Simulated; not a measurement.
# Computed properties of Ni

Ni:
```xyz
1
Lattice="0.0000 1.7318 1.7318 1.7318 0.0000 1.7318 1.7318 1.7318 0.0000" Properties=species:S:1:pos:R:3 pbc="T T T"
Ni     0.0000     0.0000     0.0000
```
The run is spin-polarised; directions of the spins, atom by atom: ↑.

Space group Fm-3m (No. 225), fcc (Cu type); conventional cell a = 3.4636 Å, b = 3.4636 Å, c = 3.4636 Å, α = 90.00°, β = 90.00°, γ = 90.00°.

Method: DFT-PBEsol with PAW potentials. Structure relaxed to zero pressure with the same functional. Other levels are named where they apply.

### Cell and energy

```
Property             Result
---------------  ----------
Volume per atom    10.39 Å³
Density          9.38 g/cm³
```

### Electronic structure

```
Property                                                                    Value
------------------------------------  -------------------------------------------
Electronic character                                            metallic (no gap)
Density of states at the Fermi level  1.6 states/eV per atom (mean over ±0.08 eV)
```

### Magnetism

```
Quantity                   Value
--------------  ----------------
Magnetic order     ferromagnetic
Net moment      0.63 μB per atom
```

### Mechanics

```
Item                                                                           Value
--------------------------------------------  --------------------------------------
Bulk modulus (Birch–Murnaghan fit)                                           231 GPa
Pressure derivative B′                                                           4.8
Elastic constants (relaxed ions, GPa)                C11 = 318, C12 = 185, C44 = 151
Mechanical stability                          stable (all eigenvalues of C positive)
Hill bulk and shear moduli                                           230 and 108 GPa
Young's modulus                                                              281 GPa
Poisson's ratio                                                                 0.30
Debye temperature from the elastic constants                                   518 K
```

Measured values beside these (the calculation is for a static lattice, so differences also hold thermal and zero-point effects unless the basis says static lattice):

| quantity | measured | PBEsol | basis and source |
|---|---|---|---|
| a (Å) | 3.508 | 3.464 | static lattice; 0 K; static lattice: zero-point anharmonic expansion removed; as given in Daniel Mejia-Rodriguez, S. B. Trickey, Physical review. B. (2018), arXiv:1807.09216 |
| B₀ (GPa) | 192 | 231 | static lattice; 0 K; 0 K value with the zero-point phonon effect removed; as given in Daniel Mejia-Rodriguez, S. B. Trickey, Physical review. B. (2018), arXiv:1807.09216 |
| C11 (GPa) | 261 | 318 | 0 K or low temperature; 0 K; low-temperature values given for 0 K; zero-point effects included; as given in Changle Li, Song Lu, Levente Vitos, Scripta Materialia (2021), arXiv:2102.01972 |
| C12 (GPa) | 151 | 185 | 0 K or low temperature; 0 K; low-temperature values given for 0 K; zero-point effects included; as given in Changle Li, Song Lu, Levente Vitos, Scripta Materialia (2021), arXiv:2102.01972 |
| C44 (GPa) | 132 | 151 | 0 K or low temperature; 0 K; low-temperature values given for 0 K; zero-point effects included; as given in Changle Li, Song Lu, Levente Vitos, Scripta Materialia (2021), arXiv:2102.01972 |

The PBEsol relaxation kept the symmetry of its start. The final state is ferromagnetic, chosen from 3 collinear starts compared on coarse meshes (ties went to the first, and starts can fall back to one state), not a proven ground state. Textbook magnetic order: ferromagnetic. As this level gives no gap, shear constants depend on the k-mesh and smearing (Fermi–Dirac, 0.1 eV here). On the denser mesh and wider smearing of the elastic run this cell carries a stress of 0.3 GPa.

Potentials: the earlier of the program's two PAW sets. The files were generated under PBE; for other functionals the program regenerates the frozen cores, and for LDA and PBEsol the local potential too.
